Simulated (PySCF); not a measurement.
**Disulfur monoxide (S₂O): electronic excitations at several levels of theory**

How much do the electronic excitations of Disulfur monoxide (S₂O) (`O=S=S`) depend on the level of theory, and what does each level cost?

Computed with PySCF 2.14.0, with density-fitted response routines of our own, on a single molecule in the gas phase. Atoms are numbered from 0 throughout.

**What was measured.**

NIST CCCBDB Release 22 (SRD 101), experimental dipoles reports, for the gas: dipole moment 1.47 D.

The runs below are set against these values where they give the same quantity.

### 1 Starting geometry

3 atoms, charge 0, multiplicity 1; geometry from: MMFF94s.

Bonds of the start (Å): O0–S1 1.66, S1–S2 2.06.

### 2 Optimising the geometry at PBE0-D3(BJ)/def2-SVP

Job settings and geometry (Å):

```
{"job": {"xc": "PBE0", "basis": "def2-SVP", "d3": "d3bj", "grid": 1, "kind": "geom"}, "charge": 0, "multiplicity": 1}
O     -1.462020     0.385337    -0.000000
S     -0.182423    -0.668631    -0.000000
S      1.644443     0.283294     0.000000
```

Started as:

```
OMP_NUM_THREADS=1 python probes_run.py task.json out
```

One launch serves the whole session: the jobs run in the order shown.

The program printed:

```text
step   0  E = -870.85796283  max force = 0.110543
step   1  E = -870.89242391  max force = 0.035390
step   2  E = -870.89427382  max force = 0.013815
step   3  E = -870.89450650  max force = 0.001572
step   4  E = -870.89451132  max force = 0.000172
optimisation converged
```

Wall time 3.5 s (1 thread of Arm Neoverse V1, shared host); peak memory 0.25 GiB.

Relaxation path:

```tsv
step	energy from step 0 (eV)	largest force component (eV/Å)
0	0.0000	5.6844
1	-0.9377	1.8198
2	-0.9881	0.7104
3	-0.9944	0.0808
4	-0.9945	0.0088
```

Close pairs (by a distance rule), those that changed most:

```tsv
bond	before (Å)	after (Å)	change (Å)
O0–S1	1.658	1.475	-0.183
S1–S2	2.060	1.903	-0.157
```

The end geometry stands in the next job.

```tsv
at the end point	value
point group (found at 0.08 Å tolerance)	Cs
rotational constants (GHz, main isotopes)	40.779, 4.970, 4.430
dipole moment (D)	1.59
```

### 3 Ultraviolet spectrum: PBE0/def2-SVP

Job settings and geometry (Å):

```
{"job": {"kind": "uv", "xc": "PBE0", "basis": "def2-SVP"}, "charge": 0, "multiplicity": 1}
O     -1.372662     0.258743     0.000000
S     -0.155410    -0.573510     0.000000
S      1.528073     0.314767    -0.000000
```

With the program's defaults for keys left out, this is: TDDFT PBE0/def2-SVP, vertical, gas phase, core orbitals frozen in the response.

The program printed:

```text
coarse grid: 4336 points
cycle   1  E = -870.6682531739  dE =  6.339e-01  |g| = 7.976e-01  |ddm| = 2.454e+00
cycle   2  E = -869.5282597865  dE =  1.140e+00  |g| = 2.329e+00  |ddm| = 2.501e+00
cycle   3  E = -870.7249220398  dE = -1.197e+00  |g| = 4.942e-01  |ddm| = 2.243e+00
cycle   4  E = -870.7967708503  dE = -7.185e-02  |g| = 1.757e-01  |ddm| = 8.042e-01
cycle   5  E = -870.8062783256  dE = -9.507e-03  |g| = 2.541e-02  |ddm| = 2.019e-01
cycle   6  E = -870.8064385694  dE = -1.602e-04  |g| = 8.006e-03  |ddm| = 2.619e-02
cycle   7  E = -870.8064559961  dE = -1.743e-05  |g| = 1.193e-03  |ddm| = 8.302e-03
cycle   8  E = -870.8064563664  dE = -3.702e-07  |g| = 2.141e-04  |ddm| = 1.536e-03
final grid: 34704 points
cycle   9  E = -870.8924982417  dE = -8.488e-06  |g| = 4.605e-03  |ddm| = 2.011e-02
cycle  10  E = -870.8924821061  dE =  1.614e-05  |g| = 9.611e-03  |ddm| = 1.141e-02
cycle  11  E = -870.8925001868  dE = -1.808e-05  |g| = 2.881e-03  |ddm| = 1.049e-02
cycle  12  E = -870.8925024818  dE = -2.295e-06  |g| = 4.821e-04  |ddm| = 3.618e-03
cycle  13  E = -870.8925025530  dE = -7.112e-08  |g| = 7.848e-05  |ddm| = 6.464e-04
cycle  14  E = -870.8925025549  dE = -1.987e-09  |g| = 8.771e-06  |ddm| = 1.011e-04
cycle  15  E = -870.8925025550  dE = -2.285e-11  |g| = 3.378e-06  |ddm| = 1.452e-05
converged SCF energy = -870.8925025550

Static polarisability (au): isotropic 31.394, principal 17.077 21.756 55.348

Singlet excitations
state   eV       nm        f      main configurations
  1   2.3094    536.9   0.00036   H->L 1.00
  2   2.8066    441.8   0.00013   H-1->L 0.99
  3   4.4906    276.1   0.07223   H-2->L 0.88
  4   6.7517    183.6   0.00049   H->L+1 0.97
  5   6.9123    179.4   0.00018   H-3->L 0.98
  6   7.2604    170.8   0.00192   H-5->L 0.85, H-2->L+1 0.15
  7   7.3505    168.7   0.00128   H-2->L+1 0.83, H-5->L 0.14
  8   7.4580    166.2   0.00750   H-1->L+1 0.56, H->L+2 0.38
  9   8.0044    154.9   0.01704   H-4->L 0.62, H-1->L+2 0.32
 10   8.4208    147.2   0.00004   H-2->L+2 0.99

Triplet excitations (Tamm-Dancoff, eV): 1.6869 1.9977 2.1908 5.7114
```

It took 1.3 s on 1 thread of Arm Neoverse V1, shared host; peak memory 0.27 GiB.

Frontier orbitals and where they lie:

```tsv
orbital	eV	atoms
HOMO−3	-12.82	O0 44 %, S1 44 %, S2 11 %
HOMO−2	-8.82	S2 58 %, O0 32 %, S1 9 %
HOMO−1	-8.74	O0 54 %, S2 26 %, S1 20 %
HOMO	-8.01	S2 79 %, S1 14 %, O0 7 %
LUMO	-4.00	S1 43 %, S2 34 %, O0 23 %
LUMO+1	0.40	S1 45 %, S2 42 %, O0 13 %
LUMO+2	1.40	S1 65 %, S2 22 %, O0 13 %
```

With each of the 10 states as a Gaussian band of 0.4 eV half-width at 1/e, the curve within the window shown has maxima at 276 nm (ε 2,900), 156 nm (ε 750) L/(mol cm). Beyond the last state computed it falls off for lack of states. The curve at chosen wavelengths:

```tsv
nm	ε (L/mol/cm)
142	29
165	545
189	25
212	0
235	64
259	1708
282	2759
305	932
329	110
352	8
375	2
399	3
422	6
445	9
468	12
492	14
515	16
538	16
562	14
585	12
608	9
632	7
655	5
678	3
702	2
725	2
```

Ground-state properties from the same run:

```tsv
property	computed	measured
dipole moment (D)	1.59	1.47
polarisability (Å³)	4.65	–
HOMO–LUMO gap (eV)	4.00	–
−ε(HOMO) (eV)	8.01	–
```

Measured: gas; NIST CCCBDB Release 22 (SRD 101), experimental dipoles.

### 4 Ultraviolet spectrum: PBE0/def2-TZVP

Job settings and geometry (Å):

```
{"job": {"kind": "uv", "xc": "PBE0", "basis": "def2-TZVP"}, "charge": 0, "multiplicity": 1}
O     -1.372662     0.258743     0.000000
S     -0.155410    -0.573510     0.000000
S      1.528073     0.314767    -0.000000
```

With the program's defaults for keys left out, this is: TDDFT PBE0/def2-TZVP, vertical, gas phase, core orbitals frozen in the response.

The program printed:

```text
coarse grid: 4336 points
cycle   1  E = -871.1651729016  dE =  6.134e-01  |g| = 7.825e-01  |ddm| = 1.984e+00
cycle   2  E = -870.1618316292  dE =  1.003e+00  |g| = 2.247e+00  |ddm| = 1.647e+00
cycle   3  E = -871.2348495224  dE = -1.073e+00  |g| = 4.012e-01  |ddm| = 1.445e+00
cycle   4  E = -871.2744193565  dE = -3.957e-02  |g| = 1.908e-01  |ddm| = 4.926e-01
cycle   5  E = -871.2849555790  dE = -1.054e-02  |g| = 3.022e-02  |ddm| = 1.615e-01
cycle   6  E = -871.2851695847  dE = -2.140e-04  |g| = 1.001e-02  |ddm| = 2.473e-02
cycle   7  E = -871.2851962274  dE = -2.664e-05  |g| = 1.378e-03  |ddm| = 6.640e-03
cycle   8  E = -871.2851966856  dE = -4.582e-07  |g| = 3.021e-04  |ddm| = 1.429e-03
final grid: 34704 points
cycle   9  E = -871.2886737349  dE = -1.342e-05  |g| = 5.870e-03  |ddm| = 1.513e-02
cycle  10  E = -871.2886668363  dE =  6.899e-06  |g| = 7.753e-03  |ddm| = 7.334e-03
cycle  11  E = -871.2886731022  dE = -6.266e-06  |g| = 4.626e-03  |ddm| = 6.407e-03
cycle  12  E = -871.2886778120  dE = -4.710e-06  |g| = 6.182e-04  |ddm| = 3.383e-03
cycle  13  E = -871.2886779181  dE = -1.061e-07  |g| = 1.479e-04  |ddm| = 6.319e-04
cycle  14  E = -871.2886779245  dE = -6.370e-09  |g| = 2.697e-05  |ddm| = 1.230e-04
cycle  15  E = -871.2886779246  dE = -1.652e-10  |g| = 5.362e-06  |ddm| = 2.055e-05
converged SCF energy = -871.2886779246

Static polarisability (au): isotropic 37.546, principal 22.379 28.650 61.610

Singlet excitations
state   eV       nm        f      main configurations
  1   2.3592    525.5   0.00013   H->L 1.00
  2   2.9088    426.2   0.00009   H-1->L 0.99
  3   4.3814    283.0   0.07164   H-2->L 0.88
  4   6.4770    191.4   0.00211   H->L+1 0.94
  5   6.8246    181.7   0.00022   H-4->L 0.97
  6   7.0155    176.7   0.00049   H-1->L+1 0.55, H->L+2 0.41
  7   7.0347    176.2   0.00005   H-2->L+1 0.96
  8   7.2619    170.7   0.00186   H-5->L 0.98
  9   7.6022    163.1   0.01050   H-1->L+2 0.54, H-3->L 0.34, H->L+2 0.08
 10   7.8897    157.1   0.00201   H-2->L+2 0.98

Triplet excitations (Tamm-Dancoff, eV): 1.7432 2.1174 2.3049 5.5338
```

Wall time 3 s (1 thread of Arm Neoverse V1, shared host); peak memory 0.37 GiB.

Key values: HOMO -8.13 eV, LUMO -4.06 eV; lowest singlet 2.36 eV.

### 5 TDDFT and polarisability: PBE0/aug-cc-pVDZ

Job settings and geometry (Å):

```
{"job": {"kind": "uv", "xc": "PBE0", "basis": "aug-cc-pVDZ"}, "charge": 0, "multiplicity": 1}
O     -1.372662     0.258743     0.000000
S     -0.155410    -0.573510     0.000000
S      1.528073     0.314767    -0.000000
```

With the program's defaults for keys left out, this is: TDDFT PBE0/aug-cc-pVDZ, vertical, gas phase, core orbitals frozen in the response.

The program printed:

```text
coarse grid: 4336 points
cycle   1  E = -871.1040335865  dE =  6.586e-01  |g| = 7.376e-01  |ddm| = 3.371e+00
cycle   2  E = -870.1593125340  dE =  9.447e-01  |g| = 2.150e+00  |ddm| = 3.182e+00
cycle   3  E = -871.1620596998  dE = -1.003e+00  |g| = 4.256e-01  |ddm| = 2.532e+00
cycle   4  E = -871.2146835427  dE = -5.262e-02  |g| = 1.507e-01  |ddm| = 9.322e-01
cycle   5  E = -871.2218673717  dE = -7.184e-03  |g| = 2.168e-02  |ddm| = 2.615e-01
cycle   6  E = -871.2219961802  dE = -1.288e-04  |g| = 6.493e-03  |ddm| = 3.174e-02
cycle   7  E = -871.2220083899  dE = -1.221e-05  |g| = 9.154e-04  |ddm| = 8.009e-03
cycle   8  E = -871.2220086502  dE = -2.603e-07  |g| = 1.028e-04  |ddm| = 1.738e-03
final grid: 34704 points
cycle   9  E = -871.2303076995  dE = -7.308e-06  |g| = 3.296e-03  |ddm| = 4.040e-02
cycle  10  E = -871.2303049562  dE =  2.743e-06  |g| = 5.087e-03  |ddm| = 1.285e-02
cycle  11  E = -871.2303086904  dE = -3.734e-06  |g| = 2.402e-03  |ddm| = 7.561e-03
cycle  12  E = -871.2303101394  dE = -1.449e-06  |g| = 4.067e-04  |ddm| = 3.929e-03
cycle  13  E = -871.2303101917  dE = -5.225e-08  |g| = 9.022e-05  |ddm| = 8.855e-04
cycle  14  E = -871.2303101944  dE = -2.680e-09  |g| = 1.284e-05  |ddm| = 1.413e-04
cycle  15  E = -871.2303101944  dE = -5.161e-11  |g| = 4.888e-06  |ddm| = 2.378e-05
converged SCF energy = -871.2303101944

Static polarisability (au): isotropic 44.232, principal 30.095 36.307 66.294

Singlet excitations
state   eV       nm        f      main configurations
  1   2.2757    544.8   0.00005   H->L 1.00
  2   2.8447    435.8   0.00007   H-1->L 0.99
  3   4.3601    284.4   0.07291   H-2->L 0.88
  4   6.3489    195.3   0.00501   H->L+1 0.97
  5   6.8849    180.1   0.00008   H-4->L 0.88, H-2->L+1 0.11
  6   6.9440    178.5   0.00233   H->L+2 0.50, H-1->L+1 0.44
  7   7.0047    177.0   0.00035   H-2->L+1 0.84, H-4->L 0.10
  8   7.3303    169.1   0.00095   H-5->L 0.98
  9   7.5231    164.8   0.04733   H-1->L+2 0.68, H->L+2 0.12
 10   7.6514    162.0   0.06315   H->L+3 0.66, H-1->L+2 0.10, H-3->L 0.09

Triplet excitations (Tamm-Dancoff, eV): 1.6798 2.0561 2.2386 5.5179
```

Wall time 2.2 s (1 thread of Arm Neoverse V1, shared host); peak memory 0.37 GiB.

Key values: HOMO -8.17 eV, LUMO -4.21 eV; lowest singlet 2.28 eV.

### 6 TDDFT and polarisability: PBE0/aug-cc-pVTZ

Job settings and geometry (Å):

```
{"job": {"kind": "uv", "xc": "PBE0", "basis": "aug-cc-pVTZ"}, "charge": 0, "multiplicity": 1}
O     -1.372662     0.258743     0.000000
S     -0.155410    -0.573510     0.000000
S      1.528073     0.314767    -0.000000
```

Level: TDDFT PBE0/aug-cc-pVTZ, vertical, gas phase, core orbitals frozen in the response.

The program printed:

```text
coarse grid: 4336 points
cycle   1  E = -871.1614111097  dE =  6.311e-01  |g| = 7.804e-01  |ddm| = 3.049e+00
cycle   2  E = -870.1438178655  dE =  1.018e+00  |g| = 2.257e+00  |ddm| = 2.715e+00
cycle   3  E = -871.2264343173  dE = -1.083e+00  |g| = 4.219e-01  |ddm| = 2.284e+00
cycle   4  E = -871.2730334990  dE = -4.660e-02  |g| = 1.801e-01  |ddm| = 8.024e-01
cycle   5  E = -871.2826884991  dE = -9.655e-03  |g| = 2.935e-02  |ddm| = 2.470e-01
cycle   6  E = -871.2829039830  dE = -2.155e-04  |g| = 9.488e-03  |ddm| = 3.616e-02
cycle   7  E = -871.2829287064  dE = -2.472e-05  |g| = 1.226e-03  |ddm| = 1.044e-02
cycle   8  E = -871.2829291036  dE = -3.972e-07  |g| = 2.720e-04  |ddm| = 1.928e-03
final grid: 34704 points
cycle   9  E = -871.2904388595  dE = -1.304e-05  |g| = 5.486e-03  |ddm| = 3.564e-02
cycle  10  E = -871.2904295676  dE =  9.292e-06  |g| = 8.630e-03  |ddm| = 1.381e-02
cycle  11  E = -871.2904397425  dE = -1.017e-05  |g| = 4.007e-03  |ddm| = 1.197e-02
cycle  12  E = -871.2904434936  dE = -3.751e-06  |g| = 6.313e-04  |ddm| = 5.079e-03
cycle  13  E = -871.2904436092  dE = -1.156e-07  |g| = 1.434e-04  |ddm| = 1.026e-03
cycle  14  E = -871.2904436154  dE = -6.196e-09  |g| = 2.276e-05  |ddm| = 1.847e-04
cycle  15  E = -871.2904436155  dE = -1.223e-10  |g| = 6.360e-06  |ddm| = 2.880e-05
converged SCF energy = -871.2904436155

Static polarisability (au): isotropic 45.066, principal 31.265 37.281 66.652

Singlet excitations
state   eV       nm        f      main configurations
  1   2.3205    534.3   0.00005   H->L 1.00
  2   2.8886    429.2   0.00007   H-1->L 0.99
  3   4.3371    285.9   0.07048   H-2->L 0.88
  4   6.3534    195.1   0.00350   H->L+1 0.95
  5   6.8292    181.6   0.00013   H-4->L 0.91
  6   6.8595    180.7   0.00391   H->L+2 0.51, H-1->L+1 0.43
  7   6.9410    178.6   0.00049   H-2->L+1 0.86
  8   7.2529    170.9   0.00066   H-5->L 0.98
  9   7.4022    167.5   0.05565   H-1->L+2 0.58, H->L+2 0.15, H->L+3 0.10
 10   7.5383    164.5   0.03850   H->L+3 0.66, H-1->L+2 0.15, H-3->L 0.10

Triplet excitations (Tamm-Dancoff, eV): 1.7183 2.0797 2.2884 5.4857
```

It took 5 s on 1 thread of Arm Neoverse V1, shared host; peak memory 0.46 GiB.

This run: HOMO -8.20 eV, LUMO -4.17 eV; lowest singlet 2.32 eV.

### 7 Excited states and response: PBE0/def2-TZVPD

Job settings and geometry (Å):

```
{"job": {"kind": "uv", "xc": "PBE0", "basis": "def2-TZVPD"}, "charge": 0, "multiplicity": 1}
O     -1.372662     0.258743     0.000000
S     -0.155410    -0.573510     0.000000
S      1.528073     0.314767    -0.000000
```

Method: TDDFT PBE0/def2-TZVPD, vertical, gas phase, core orbitals frozen in the response.

The program printed:

```text
coarse grid: 4336 points
cycle   1  E = -871.1679332466  dE =  6.149e-01  |g| = 7.837e-01  |ddm| = 1.748e+00
cycle   2  E = -870.1465652530  dE =  1.021e+00  |g| = 2.264e+00  |ddm| = 1.586e+00
cycle   3  E = -871.2376608444  dE = -1.091e+00  |g| = 4.027e-01  |ddm| = 1.371e+00
cycle   4  E = -871.2773116069  dE = -3.965e-02  |g| = 1.927e-01  |ddm| = 4.789e-01
cycle   5  E = -871.2880909917  dE = -1.078e-02  |g| = 3.041e-02  |ddm| = 1.571e-01
cycle   6  E = -871.2883082407  dE = -2.172e-04  |g| = 9.989e-03  |ddm| = 2.579e-02
cycle   7  E = -871.2883348777  dE = -2.664e-05  |g| = 1.373e-03  |ddm| = 6.323e-03
cycle   8  E = -871.2883353385  dE = -4.608e-07  |g| = 2.930e-04  |ddm| = 1.481e-03
final grid: 34704 points
cycle   9  E = -871.2918059889  dE = -1.339e-05  |g| = 5.945e-03  |ddm| = 2.009e-02
cycle  10  E = -871.2917987036  dE =  7.285e-06  |g| = 7.964e-03  |ddm| = 7.219e-03
cycle  11  E = -871.2918055213  dE = -6.818e-06  |g| = 4.649e-03  |ddm| = 6.194e-03
cycle  12  E = -871.2918102489  dE = -4.728e-06  |g| = 6.541e-04  |ddm| = 3.295e-03
cycle  13  E = -871.2918103694  dE = -1.205e-07  |g| = 1.512e-04  |ddm| = 6.487e-04
cycle  14  E = -871.2918103760  dE = -6.638e-09  |g| = 2.760e-05  |ddm| = 1.201e-04
cycle  15  E = -871.2918103762  dE = -1.768e-10  |g| = 5.887e-06  |ddm| = 2.161e-05
converged SCF energy = -871.2918103762

Static polarisability (au): isotropic 45.197, principal 31.490 37.538 66.564

Singlet excitations
state   eV       nm        f      main configurations
  1   2.3519    527.2   0.00005   H->L 0.99
  2   2.9243    424.0   0.00008   H-1->L 0.99
  3   4.3366    285.9   0.06715   H-2->L 0.88
  4   6.3278    195.9   0.00272   H->L+1 0.93
  5   6.7844    182.7   0.00432   H->L+2 0.50, H-1->L+1 0.45
  6   6.8119    182.0   0.00009   H-4->L 0.83, H-2->L+1 0.15
  7   6.8798    180.2   0.00054   H-2->L+1 0.79, H-4->L 0.15
  8   7.2548    170.9   0.00053   H-5->L 0.98
  9   7.3209    169.4   0.04541   H-1->L+2 0.62, H->L+2 0.14
 10   7.5384    164.5   0.05037   H->L+3 0.75, H-3->L 0.08

Triplet excitations (Tamm-Dancoff, eV): 1.7488 2.1156 2.3159 5.4395
```

Wall time 4.2 s (1 thread of Arm Neoverse V1, shared host); peak memory 0.42 GiB.

This run: HOMO -8.22 eV, LUMO -4.15 eV; lowest singlet 2.35 eV.

### 8 TDDFT and polarisability: PBE0/6-31+G*

Job settings and geometry (Å):

```
{"job": {"kind": "uv", "xc": "PBE0", "basis": "6-31+G*"}, "charge": 0, "multiplicity": 1}
O     -1.372662     0.258743     0.000000
S     -0.155410    -0.573510     0.000000
S      1.528073     0.314767    -0.000000
```

Method: TDDFT PBE0/6-31+G*, vertical, gas phase, core orbitals frozen in the response.

The program printed:

```text
coarse grid: 4336 points
cycle   1  E = -871.0989610223  dE =  6.559e-01  |g| = 7.319e-01  |ddm| = 2.638e+00
cycle   2  E = -870.1649921475  dE =  9.340e-01  |g| = 2.135e+00  |ddm| = 2.476e+00
cycle   3  E = -871.1409321224  dE = -9.759e-01  |g| = 4.761e-01  |ddm| = 2.151e+00
cycle   4  E = -871.2112239275  dE = -7.029e-02  |g| = 1.371e-01  |ddm| = 8.507e-01
cycle   5  E = -871.2172252041  dE = -6.001e-03  |g| = 1.837e-02  |ddm| = 2.020e-01
cycle   6  E = -871.2173093847  dE = -8.418e-05  |g| = 5.232e-03  |ddm| = 3.202e-02
cycle   7  E = -871.2173170104  dE = -7.626e-06  |g| = 6.270e-04  |ddm| = 7.339e-03
final grid: 34704 points
cycle   8  E = -871.1703870394  dE = -5.995e-06  |g| = 3.919e-03  |ddm| = 2.606e-02
cycle   9  E = -871.1703725964  dE =  1.444e-05  |g| = 8.871e-03  |ddm| = 1.132e-02
cycle  10  E = -871.1703889149  dE = -1.632e-05  |g| = 2.271e-03  |ddm| = 1.012e-02
cycle  11  E = -871.1703904393  dE = -1.524e-06  |g| = 3.361e-04  |ddm| = 3.249e-03
cycle  12  E = -871.1703904725  dE = -3.320e-08  |g| = 8.701e-05  |ddm| = 5.697e-04
cycle  13  E = -871.1703904750  dE = -2.525e-09  |g| = 1.116e-05  |ddm| = 1.543e-04
cycle  14  E = -871.1703904751  dE = -3.763e-11  |g| = 3.750e-06  |ddm| = 2.664e-05
converged SCF energy = -871.1703904751

Static polarisability (au): isotropic 38.959, principal 22.238 29.099 65.540

Singlet excitations
state   eV       nm        f      main configurations
  1   2.2621    548.1   0.00021   H->L 1.00
  2   2.8369    437.0   0.00008   H-1->L 0.99
  3   4.3729    283.5   0.08318   H-2->L 0.88
  4   6.3240    196.1   0.00243   H->L+1 0.96
  5   6.8575    180.8   0.00006   H-4->L 0.81, H-2->L+1 0.17
  6   6.9338    178.8   0.00858   H->L+2 0.53, H-1->L+1 0.42
  7   6.9557    178.2   0.00000   H-2->L+1 0.79, H-4->L 0.16
  8   7.2998    169.8   0.00302   H-5->L 0.97
  9   7.4247    167.0   0.09225   H->L+3 0.39, H-1->L+2 0.23, H->L+2 0.23
 10   7.5643    163.9   0.00558   H-1->L+2 0.52, H->L+3 0.30, H-3->L 0.13

Triplet excitations (Tamm-Dancoff, eV): 1.6610 1.9804 2.2316 5.4958
```

Wall time 1.7 s (1 thread of Arm Neoverse V1, shared host); peak memory 0.42 GiB.

In short: HOMO -8.23 eV, LUMO -4.30 eV; lowest singlet 2.26 eV.

### 9 Side by side: electronic excitations

Excitations and ground-state properties, with basis size and wall time:

```tsv
run	lowest singlet (eV)	brightest (eV)	f	gap (eV)	α (Å³)	μ (D)	functions	time
PBE0/def2-SVP	2.31	4.49	0.072	4.00	4.65	1.59	50	1.3 s
PBE0/def2-TZVP	2.36	4.38	0.072	4.08	5.56	1.54	105	3 s
PBE0/aug-cc-pVDZ	2.28	4.36	0.073	3.97	6.55	1.48	77	2.2 s
PBE0/aug-cc-pVTZ	2.32	4.34	0.070	4.03	6.68	1.51	146	5 s
PBE0/def2-TZVPD	2.35	4.34	0.067	4.07	6.70	1.51	132	4.2 s
PBE0/6-31+G*	2.26	7.42	0.092	3.93	5.77	1.66	62	1.7 s
```

Measured dipole: 1.47 D (gas; NIST CCCBDB Release 22 (SRD 101), experimental dipoles).

### 10 What came out

| quantity | value |
| --- | --- |
| point group | Cs |
| rotational constants (main isotopes) | 40.78, 4.97, 4.43 GHz |
| lowest singlet (PBE0/def2-SVP) | 2.31 eV (537 nm), f = 0.000 |
| brightest single state of those computed | state 3, 4.49 eV, f = 0.072 |
| lowest triplet | 1.69 eV |
| range of the lowest singlet | 2.26 to 2.36 eV |

**Reading.** Single values in the summary come from the first run of each kind that ended normally (PBE0/def2-SVP), which need not be the best level. The optimisation took 4 steps and gained 0.995 eV; among the close pairs (by a distance rule), O0–S1 changed most, from 1.658 to 1.475 Å. The lowest singlet, at 2.31 eV, is HOMO→LUMO 1.00 and is dark; of the 10 states computed, the strongest absorption comes from state 3 at 4.49 eV. The lowest triplet lies 0.62 eV below the lowest singlet (triplets in Tamm-Dancoff, singlets in full TDDFT). The dipole moment, 1.59 D, compares with 1.47 D measured. The lowest singlet runs from 2.26 eV (PBE0/6-31+G*) to 2.36 eV (PBE0/def2-TZVP), while the orbital gap spans 3.93 to 4.08 eV. The lowest state need not be the same one in every run. The runs solved for a few states only, so the brightest column depends on that window. For the measured dipole, PBE0/aug-cc-pVDZ misses least (0.01 D, 2.2 s) and PBE0/6-31+G* most (0.19 D, 1.7 s); the quickest, PBE0/def2-SVP, misses by 0.12 D in 1.3 s. One molecule ranks no method: errors cancel, and vibration and temperature are missing from all runs.
